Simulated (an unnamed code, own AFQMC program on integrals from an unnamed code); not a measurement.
# BN (singlet): quantum Monte Carlo beside coupled cluster at distance B1–N2 = 2.710 Å, 6-31G, part 2 of 2

unnamed code, Gaussian basis, and an in-house AFQMC program on its integrals; all values are calculated; 6-31G, frozen cores. The steps go on from the part before.

### Step 14. Phaseless AFQMC, CISD trial on RHF

It reads the integrals that the CCSD(T) run on this determinant wrote.

The run is started by

```bash
afqmc ham --method phaseless --trial cisd --walkers 4000 --populations 20 --least-time 60 --time-step 0.005 --steps-per-block 50 --equilibration-blocks 40 --max-blocks 4000 --target-error 0.00034 --factor-cut 1e-05 --seed 7141 --release-times 0.24,0.51,0.99,1.62,2.4 --release-step 0.03 --release-every 3 --taylor-order 6
```

Output:

```text
orbitals 16  electrons 4 4  factors 84 of 258
reference energy -78.70700085 Eh
CCSD correlation -0.18260424 Eh in 24 cycles, weight of the determinant in the CISD state 0.7049
energy of the start -78.889633 Eh
 block  time / (1/Eh)  mean weight  energy / Eh
     1     0.250  0.9998  -78.887106
     2     0.500  0.9999  -78.887147
     3     0.750  0.9999  -78.888173
     4     1.000  1.0000  -78.889259
     5     1.250  0.9999  -78.889861
     6     1.500  1.0000  -78.890577
     7     1.750  1.0000  -78.891424
     8     2.000  0.9998  -78.891584
     9     2.250  0.9999  -78.892481
    10     2.500  1.0000  -78.893437
    13     3.250  1.0001  -78.893475
    19     4.750  0.9998  -78.894044
    25     6.250  0.9997  -78.894037
    31     7.750  1.0001  -78.895205
    37     9.250  1.0001  -78.895948
    43    10.750  1.0002  -78.892786
    49    12.250  1.0000  -78.894743
    55    13.750  1.0000  -78.896062
    61    15.250  1.0002  -78.896048
    67    16.750  0.9996  -78.894780
    73    18.250  0.9997  -78.895927
    79    19.750  1.0001  -78.894794
    85    21.250  1.0000  -78.895104
    91    22.750  1.0001  -78.895127
    97    24.250  0.9997  -78.895169
   103    25.750  1.0001  -78.893287
   109    27.250  0.9995  -78.894303
   115    28.750  1.0004  -78.895612
   121    30.250  0.9991  -78.896114
   127    31.750  1.0002  -78.894042
   133    33.250  1.0008  -78.898261
   139    34.750  0.9996  -78.895656
   145    36.250  0.9999  -78.892868
   151    37.750  1.0002  -78.895346
   157    39.250  0.9997  -78.893712
   163    40.750  1.0002  -78.895626
   169    42.250  0.9994  -78.894283
   175    43.750  0.9999  -78.896202
   181    45.250  1.0002  -78.895591
   187    46.750  0.9998  -78.897676
   193    48.250  1.0000  -78.893883
   199    49.750  1.0000  -78.893480
   205    51.250  1.0001  -78.898329
   211    52.750  1.0006  -78.897344
   217    54.250  1.0003  -78.893647
   223    55.750  1.0000  -78.895268
   229    57.250  0.9999  -78.892579
   235    58.750  0.9999  -78.896901
error from the spread of 20 populations
released: time / (1/Eh)  energy / Eh  error  mean overlap
  0.24  -78.897030  0.000278  0.9999
  0.51  -78.898150  0.000286  1.0033
  0.99  -78.900079  0.000408  1.0047
  1.62  -78.901522  0.000500  1.0101
  2.40  -78.902173  0.000576  1.0108
energy -78.895091 +/- 0.000251 Eh
```

Energy -2146.8448 ± 0.0068 eV. Caveats: constraint bias not in the error; other roots.

### Step 15. Free-projection AFQMC, single-determinant trial on RHF (settings varied)

It reads the integrals that the CCSD(T) run on this determinant wrote.

The run is started by

```bash
afqmc ham --method free --trial hf --walkers 20 --time-step 0.02 --max-blocks 120 --target-error 0.00136 --factor-cut 0.0001 --seed 7893 --times 0.0,0.2,0.4,0.8,1.2 --taylor-order 6
```

Output:

```text
orbitals 16  electrons 4 4  factors 72 of 258
reference energy -78.70700085 Eh
CCSD correlation -0.18260338 Eh in 24 cycles, weight of the determinant in the CISD state 0.7049
repeat  energy at the last time / Eh  error
    10  -78.889525  0.014194
    20  -78.904345  0.010270
    30  -78.889965  0.008665
    40  -78.887326  0.006603
    50  -78.890500  0.007208
    60  -78.891774  0.006501
    70  -78.893039  0.005831
    80  -78.891622  0.005155
    90  -78.892118  0.004768
   100  -78.892840  0.004547
   110  -78.893095  0.004284
   120  -78.890587  0.004074
time / (1/Eh)  energy / Eh  error  mean overlap
  0.00  -78.891414  0.004335  1.0000
  0.20  -78.896204  0.003944  0.9834
  0.40  -78.893212  0.004149  0.9915
  0.80  -78.893834  0.004179  0.9915
  1.20  -78.890587  0.004074  1.0033
energy -78.890587 +/- 0.004074 Eh
```

Energy -2146.7222 ± 0.1108 eV. Caveats: remainder of the start not in the error; error above the target; other roots.

### Step 16. Phaseless AFQMC, CID trial on RHF (settings varied)

It reads the integrals that the CCSD(T) run on this determinant wrote.

The run is started by

```bash
afqmc ham --method phaseless --trial cid --walkers 20 --populations 1 --least-time 40 --time-step 0.04 --steps-per-block 5 --equilibration-blocks 50 --max-blocks 200 --target-error 0.00136 --factor-cut 0.001 --seed 2391 --taylor-order 4
```

Output:

```text
orbitals 16  electrons 4 4  factors 62 of 258
reference energy -78.70700085 Eh
CCSD correlation -0.18262692 Eh in 24 cycles, weight of the determinant in the CISD state 0.7050
energy of the start -78.891437 Eh
 block  time / (1/Eh)  mean weight  energy / Eh
     1     0.200  0.9919  -78.886912
     2     0.400  1.0064  -78.887379
     3     0.600  1.0240  -78.885299
     4     0.800  1.0080  -78.884443
     5     1.000  0.9934  -78.886720
     6     1.200  1.0052  -78.883148
     7     1.400  0.9975  -78.884838
     8     1.600  0.9813  -78.886711
     9     1.800  0.9928  -78.884754
    10     2.000  1.0087  -78.892778
    13     2.600  0.9697  -78.896486
    19     3.800  0.9969  -78.891933
    25     5.000  0.9784  -78.891582
    31     6.200  1.0038  -78.894368
    37     7.400  0.9897  -78.878486
    43     8.600  0.9808  -78.849013
    49     9.800  1.0168  -78.889188
    55    11.000  1.0005  -78.920879
    61    12.200  0.9902  -78.872927
    67    13.400  0.9951  -78.875019
    73    14.600  0.9743  -78.903351
    79    15.800  1.0107  -78.893968
    85    17.000  1.0057  -78.893738
    91    18.200  1.0249  -78.900206
    97    19.400  1.0160  -78.917316
   103    20.600  1.0130  -78.879397
   109    21.800  1.0024  -78.880262
   115    23.000  1.0336  -78.926693
   121    24.200  1.0097  -78.889572
   127    25.400  1.0139  -78.878787
   133    26.600  0.9983  -78.894661
   139    27.800  1.0181  -78.934381
   145    29.000  0.9912  -78.883405
   151    30.200  1.0023  -78.901789
   157    31.400  1.0060  -78.930789
   163    32.600  1.0130  -78.957717
   169    33.800  1.0134  -78.932971
   175    35.000  1.0273  -78.902613
   181    36.200  1.0275  -79.052033
   187    37.400  0.9665  -78.897919
   193    38.600  0.9757  -79.098223
   199    39.800  0.9838  -78.923698
   205    41.000  1.0272  -78.935663
   211    42.200  1.0199  -78.913085
   217    43.400  0.9960  -78.922613
   223    44.600  0.9806  -78.917667
   229    45.800  0.9862  -78.892846
   235    47.000  0.9829  -78.901067
   241    48.200  1.0202  -78.925089
   247    49.400  0.9820  -78.906944
blocks merged  error / Eh  count
     1  0.003705  200
     2  0.004766  100
     4  0.005275  50
     8  0.006350  25
    16  0.006514  12
energy -78.914769 +/- 0.006350 Eh
```

Hardware: 1 × NVIDIA H100 80GB HBM3 with 2 threads of AMD EPYC 7R13 (Zen 3), shared host.

Energy -2147.3803 ± 0.1728 eV. The run doesn't count as converged. Caveats: constraint bias not in the error; error above the target; other roots.

### Step 17. UHF

Contents of in.yaml:

```yaml
crystal:
  periodic: [false, false, false]
  atoms:
    - {symbol: B, position_ang: [0.000000, 0.000000, 0.000000]}
    - {symbol: N, position_ang: [0.000000, 0.000000, 2.710000]}
basis:
  gaussian: {orbitals: 6-31G}
magnetization: {spin_polarized: true, initial_magnetization: 0}
hamiltonian: {xc: hf}
output: {orbitals: {seedname: orbitals}}
```

The run is started by

```bash
dft run in.yaml --threads 1 --pin off --events-out ev --progress --plain --max-ram 24576MiB --backend cuda --devices 0, --max-vram 18GiB
```

Output, cut to the lines that bear on the results:

```text
Functional definition: HF
  name "HF"
  cite "Fock, Z. Phys. 61, 126 (1930) doi:10.1007/BF01340294"
  parent pbe
[...]
258 factors; integrals over basis functions are off by at most 2.1e-4 eV
[...]
mean field -2145.13569139 eV, -78.8322826332 hartree, gradient 3.0e-6 eV, S^2 1.869940; 13 other end points of the search recorded, 0 dependent functions left out
reference -2145.13569139 eV, -78.8322826332 hartree; 6, 6 occupied and 12, 12 virtual orbitals, 258 factors
Total energy: -2145.13569139 eV, -78.8322826332 hartree
```

Wall time 2.7 s (1 × NVIDIA H100 80GB HBM3 with 1 thread of AMD EPYC 7R13 (Zen 3), shared host); peak host memory 1.5 GiB.

From the report: ⟨S²⟩ of the determinant 1.870 (pure singlet: 0.00). The determinant is far from a pure spin state, so its energy mixes those of several spin states (harmless only where they are near-degenerate, as at dissociation).

### Step 18. CCSD(T) on UHF

Edit in.yaml of step 17 so:

```diff
@@ -8,3 +8,2 @@
 magnetization: {spin_polarized: true, initial_magnetization: 0}
-hamiltonian: {xc: hf}
-output: {orbitals: {seedname: orbitals}}
+correlation: {method: ccsd_t, electrons: outside_noble_gas, hamiltonian_folder: ham}
```

Launched as before.

Output, cut to the lines that bear on the results:

```text
Functional definition: HF
  name "HF"
  cite "Fock, Z. Phys. 61, 126 (1930) doi:10.1007/BF01340294"
  parent pbe
[...]
258 factors; integrals over basis functions are off by at most 2.1e-4 eV
[...]
mean field -2145.13569139 eV, -78.8322826332 hartree, gradient 2.7e-8 eV, S^2 1.869940; 42 other end points of the search recorded, 0 dependent functions left out
determinant -2145.13569139 eV, -78.8322826332 hartree, with singles and doubles -2148.46034116 eV, -78.9544612590 hartree
determinant -2145.12261240 eV, -78.8318019894 hartree, with singles and doubles -2148.05790888 eV, -78.9396721456 hartree
determinant -2145.06391484 eV, -78.8296448937 hartree, with singles and doubles -2146.21491725 eV, -78.8719434521 hartree
determinant -2145.04776454 eV, -78.8290513811 hartree, with singles and doubles -2147.97854956 eV, -78.9367557443 hartree
[...]
determinant -2142.55640320 eV, -78.7374955409 hartree, with no singles and doubles
determinant -2141.88258537 eV, -78.7127331923 hartree, with singles and doubles -2147.18948326 eV, -78.9077580926 hartree
determinant -2141.72660034 eV, -78.7070008482 hartree, with singles and doubles -2146.69547571 eV, -78.8896036499 hartree
2 core orbitals not correlated: weight in the atoms' cores, before any rotation towards them, 1.000 or more for the frozen orbitals, at most 0.000 for the correlated occupied ones
reference -2145.12261240 eV, -78.8318019894 hartree; 4, 4 occupied and 12, 12 virtual orbitals, 258 factors
second order -1.51702447 eV of doubles, -0.00000000 eV of singles
cycle   1  -1.99415008 eV  change   -4.8e-1 eV  update   7.8e-2
[...]
cycle  37  -3.62831271 eV  change    3.4e-7 eV  update   4.1e-7
perturbative correction -0.47293043 eV, -0.0173798728 hartree
WARN: the results are in doubt because among natural orbitals full CI differs from the method by +2.395 eV
Total energy: -2149.22385554 eV, -78.9825198947 hartree
In doubt: among natural orbitals full CI differs from the method by +2.395 eV
```

Run time: 21 s. Hardware: 1 × NVIDIA H100 80GB HBM3 with 1 thread of AMD EPYC 7R13 (Zen 3), shared host; peak host memory 1.5 GiB.

From the report: ⟨S²⟩ of the determinant 2.023 (pure singlet: 0.00); correlation -4.1012 eV; T1 0.021; largest double amplitude 0.53. The determinant is far from a pure spin state, so its energy mixes those of several spin states (harmless only where they are near-degenerate, as at dissociation). Mind the lines of doubt at the end of the log.

This run also writes the integrals to the folder ham.

### Step 19. Full CI in the symmetry of the determinant

Contents of in.yaml:

```yaml
crystal:
  periodic: [false, false, false]
  atoms:
    - {symbol: B, position_ang: [0.000000, 0.000000, 0.000000]}
    - {symbol: N, position_ang: [0.000000, 0.000000, 2.710000]}
basis:
  gaussian: {orbitals: 6-31G, occupation: {up: {"A1": 5, "B2": 1}, down: {"A1": 4, "B1": 1, "B2": 1}}}
correlation: {method: fci, electrons: outside_noble_gas}
```

Same command.

Output:

```text
Functional definition: HF
  name "HF"
  cite "Fock, Z. Phys. 61, 126 (1930) doi:10.1007/BF01340294"
  parent pbe
  exchange = exact_x
  correlation = 0
399 factors; integrals over basis functions are off by at most 5.0e-8 eV
Error: restricted determinants cannot hold 5 alpha and 4 beta electrons in irrep 0 (counted from 0)
```

Wall time 3.7 s (1 × NVIDIA H100 80GB HBM3 with 1 thread of AMD EPYC 7R13 (Zen 3), shared host); peak host memory 1.5 GiB.

The run was refused; it gives no energy for the table.

### Step 20. CCSDT(Q) on UHF

Contents of in.yaml:

```yaml
crystal:
  periodic: [false, false, false]
  atoms:
    - {symbol: B, position_ang: [0.000000, 0.000000, 0.000000]}
    - {symbol: N, position_ang: [0.000000, 0.000000, 2.710000]}
basis:
  gaussian: {orbitals: 6-31G}
magnetization: {spin_polarized: true, initial_magnetization: 0}
correlation: {method: ccsdt_q, electrons: outside_noble_gas}
```

The command is unchanged.

Output, cut to the lines that bear on the results:

```text
Functional definition: HF
  name "HF"
  cite "Fock, Z. Phys. 61, 126 (1930) doi:10.1007/BF01340294"
  parent pbe
[...]
399 factors; integrals over basis functions are off by at most 5.0e-8 eV
[...]
mean field -2145.13572977 eV, -78.8322840438 hartree, gradient 2.2e-6 eV, S^2 1.869942; 41 other end points of the search recorded, 0 dependent functions left out
determinant -2145.13572977 eV, -78.8322840438 hartree, with singles and doubles -2148.46037195 eV, -78.9544623903 hartree
determinant -2145.12266050 eV, -78.8318037570 hartree, with singles and doubles -2148.05794113 eV, -78.9396733306 hartree
determinant -2145.06393512 eV, -78.8296456391 hartree, with singles and doubles -2146.21493297 eV, -78.8719440298 hartree
determinant -2145.04780540 eV, -78.8290528828 hartree, with singles and doubles -2147.97858480 eV, -78.9367570392 hartree
[...]
determinant -2142.55644834 eV, -78.7374971994 hartree, with no singles and doubles
determinant -2141.88262889 eV, -78.7127347915 hartree, with singles and doubles -2147.18947769 eV, -78.9077578880 hartree
determinant -2141.72661555 eV, -78.7070014072 hartree, with singles and doubles -2146.69550312 eV, -78.8896046571 hartree
2 core orbitals not correlated: weight in the atoms' cores, before any rotation towards them, 1.000 or more for the frozen orbitals, at most 0.000 for the correlated occupied ones
reference -2145.12266050 eV, -78.8318037570 hartree; 4, 4 occupied and 12, 12 virtual orbitals, 399 factors
second order -1.51703139 eV of doubles, -0.00000000 eV of singles
cycle   1  -1.99415324 eV  change   -4.8e-1 eV  update   7.8e-2
[...]
cycle  13  -4.05597461 eV  change   -1.7e-7 eV  update   3.6e-7
perturbative correction -0.00379628 eV, -0.0001395106 hartree
WARN: the results are in doubt because among natural orbitals full CI differs from the method by +2.425 eV
Total energy: -2149.18243139 eV, -78.9809975853 hartree
In doubt: among natural orbitals full CI differs from the method by +2.425 eV
```

Run time: 21 s. Hardware: 1 × NVIDIA H100 80GB HBM3 with 1 thread of AMD EPYC 7R13 (Zen 3), shared host; peak host memory 1.5 GiB.

From the report: ⟨S²⟩ of the determinant 2.023 (pure singlet: 0.00); correlation -4.0598 eV; T1 0.026; largest double amplitude 0.70. The determinant is far from a pure spin state, so its energy mixes those of several spin states (harmless only where they are near-degenerate, as at dissociation). The program marks this result as in doubt; its last lines say why.

### Step 21. Free-projection AFQMC, single-determinant trial on UHF (settings varied)

It reads the integrals that the CCSD(T) run on this determinant wrote.

The run is started by

```bash
afqmc ham --method free --trial hf --walkers 20 --time-step 0.02 --max-blocks 120 --target-error 0.00136 --factor-cut 0.0001 --seed 7893 --times 0.0,0.2,0.4,0.8,1.2 --taylor-order 6
```

Output:

```text
orbitals 16  electrons 4 4  factors 72 of 258
reference energy -78.83180199 Eh
CCSD correlation -0.13333648 Eh in 34 cycles, weight of the determinant in the CISD state 0.4452
repeat  energy at the last time / Eh  error
    10  -78.956227  0.005950
    20  -78.964089  0.004905
    30  -78.960544  0.003900
    40  -78.961096  0.003022
    50  -78.961957  0.002748
    60  -78.963742  0.002740
    70  -78.964411  0.002583
    80  -78.964186  0.002353
    90  -78.965116  0.002253
   100  -78.965847  0.002123
   110  -78.966345  0.002071
   120  -78.967058  0.001967
time / (1/Eh)  energy / Eh  error  mean overlap
  0.00  -78.965888  0.001471  1.0000
  0.20  -78.965332  0.001600  1.0025
  0.40  -78.965822  0.001736  0.9966
  0.80  -78.966137  0.001795  0.9963
  1.20  -78.967058  0.001967  0.9883
energy -78.967058 +/- 0.001967 Eh
```

Energy -2148.8031 ± 0.0535 eV. Caveats: remainder of the start not in the error; start is not spin pure; large difference.

### Step 22. All levels side by side

On the RHF determinant, counted from full CI in the determinant's symmetry (exact for this spin and basis):

```csv
level,energy (eV),from full CI (kcal/mol),statistical error (kcal/mol)
HF,-2141.7266,+126.39,
MP2,-2145.2762,+44.54,
CCSD,-2146.6955,+11.81,
CCSD(T),-2146.9932,+4.94,
CCSDT(Q),-2147.2093,-0.04,
CCSDTQ,-2147.1989,+0.20,
full CI,-2147.2075,0.00,
"Phaseless AFQMC, CISD trial, step 0.005, 4000 walkers",-2146.8448,+8.36,0.16
"Free-projection AFQMC, single-determinant trial, step 0.02, 20 walkers",-2146.7222,+11.19,2.56
```

On the UHF determinant, counted from CCSDTQ (a yardstick, not exact):

```csv
level,energy (eV),from CCSDTQ (kcal/mol),statistical error (kcal/mol)
HF,-2145.1226,+93.26,
MP2,-2146.6396,+58.27,
CCSD,-2148.7509,+9.58,
CCSD(T),-2149.2239,-1.32,
CCSDT(Q),-2149.1824,-0.37,
CCSDTQ,-2149.1666,0.00,
"Free-projection AFQMC, single-determinant trial, step 0.02, 20 walkers",-2148.8031,+8.38,1.23
```

The functionals' totals stand on their own zeros and serve differences with other points: PBE -2152.631 eV; r2SCAN -2154.116 eV; PBE0 -2152.638 eV; B3LYP -2155.631 eV; wB97M-V -2154.431 eV; B2PLYP -2152.727 eV.

### Step 23. Summary of results

This closing draws on all 2 parts.

```
                                       quantity                  value
                    CCSD(T) on RHF from full CI         +4.94 kcal/mol
Phaseless AFQMC, CISD trial on RHF from full CI  +8.36 ± 0.16 kcal/mol
```

What this shows: On RHF the phaseless walk with the CISD trial lies +8.36 kcal/mol from full CI, 53 times its error bar: mostly the bias of the constraint. The UHF determinant mixes spins, and coupled cluster on it falls towards a lower state of higher spin, below full CI for this spin; those rows describe another state, so no misses are drawn from them. Error bars are statistical and leave out the constraint, the time step and what remains of the start.
